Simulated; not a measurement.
According to plane-wave PAW r²SCAN, Ga$_{2}$O$_{3}$ in the monoclinic phase (C2/m; Pearson symbol mS20) relaxes to a = 12.255 Å, b = 3.039 Å, c = 5.808 Å, β = 103.8°. Ga on 4i has 4 nearest neighbours from 1.83 Å (tetrahedral); Ga on 4i has 6 nearest neighbours from 1.94 Å (octahedral). Against the elements it lies at -199 kJ/mol of atoms, with no fitted shifts.

It is gapped at this level: 3.02 eV (smallest direct gap 3.05 eV). The screened hybrid HSE06 puts the gap at 4.18 eV. Gap from r²SCAN with spin–orbit coupling: 3.02 eV. The electron mass is 0.26 mₑ (isotropic). The hole mass is 3.1, 3.7, 4.7 mₑ (principal values).

An equation-of-state fit gives a bulk modulus of 178 GPa. Bader charges are Ga +1.95 to +2.02, O -1.33 to -1.32 e.

Measured, for comparison: gap (eV) 4.85 [ARPES, indirect, as cited; room temperature; as given in Kelsey A. Mengle, Guangsha Shi, Dylan Bayerl et al., Applied Physics Letters (2016), arXiv:1902.02681] against 3.02 (3.02 with spin–orbit coupling); HSE06 4.18. The calculation is for a static lattice.

The cell was relaxed with r²SCAN under the symmetry of its start. The references are the lowest solids computed at this level, not always the standard phases (solids in place of the gases). Scalar-relativistic: spin–orbit coupling is off unless named, which matters more the heavier the elements.

Potentials: the later of the program's two PAW sets.
